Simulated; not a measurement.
# 1T (CdI2-type) ZrS2: properties by level of theory

Reference values: lattice constant a 3.662 Å (measured, temperature not stated, no zero-point or thermal correction; as tabulated in Björkman (2014), arXiv:1406.2436); lattice parameter c 5.805 Å (measured, temperature not stated, zero-point anharmonic expansion removed (computed with revB86b-DF2); no thermal correction; as tabulated in Björkman (2014), arXiv:1406.2436); band gap 1.7 eV (measured, temperature not stated, no zero-point or thermal correction, fundamental, indirect, our sources range from 1.68 to 1.78; as tabulated in Rybak et al. (2022), arXiv:2210.12074).

```tsv
level (code)	equilibrium lattice constant a (Å)	c axis length (Å)	band gap (eV)
r²SCAN	3.691	[?]	1.16
HSE06	3.677	[?]	[?]
PBE0	3.677	6.575	2.32
r²SCAN0	[?]	6.113	[?]
```

Problem. Complete the blanks.

Solution. 
- r²SCAN, c axis length (Å): 6.097
- HSE06, c axis length (Å): 6.563
- HSE06, band gap (eV): 1.64
- r²SCAN0, equilibrium lattice constant a (Å): 3.685
- r²SCAN0, band gap (eV): 2.54

Differences from the reference values (errors of the level alone only where the reference is corrected to a static lattice):

| level | lattice constant a (%) | lattice parameter c (%) | band gap (eV) |
|---|---|---|---|
| r²SCAN | +0.79 | +5.03 | -0.54 |
| HSE06 | +0.41 | +13.1 | -0.06 |
| PBE0 | +0.41 | +13.3 | +0.62 |
| r²SCAN0 | +0.63 | +5.31 | +0.84 |

Nearest: lattice constant a, not ranked (reference at room or unstated temperature); lattice parameter c, not ranked (reference at room or unstated temperature); band gap, HSE06.

Computed values are for a static lattice. Spin–orbit coupling is included only where a level's name says +SOC; with heavier elements it mostly lowers gaps and can invert bands.  Band gaps are at the measured cell (atoms relaxed with PBEsol). Cutoffs and k meshes differ between the levels. The program's density-functional and Hartree–Fock values are scalar-relativistic unless marked +SOC, with PAW data made under PBE.

Caveats: for a layered or molecular solid the relaxed cell lies over 5 % above the published volume, where the minimum can be shallow (r²SCAN, HSE06, PBE0, r²SCAN0); the cell comes from a level without a dispersion term, which matters for the spacing of layers, chains or molecules (r²SCAN, HSE06, PBE0, r²SCAN0). The program's density-functional and Hartree–Fock values are scalar-relativistic unless marked +SOC, with PAW data made under PBE.

Differences are worked out from the printed values.

Static lattice: no zero-point or thermal effects.
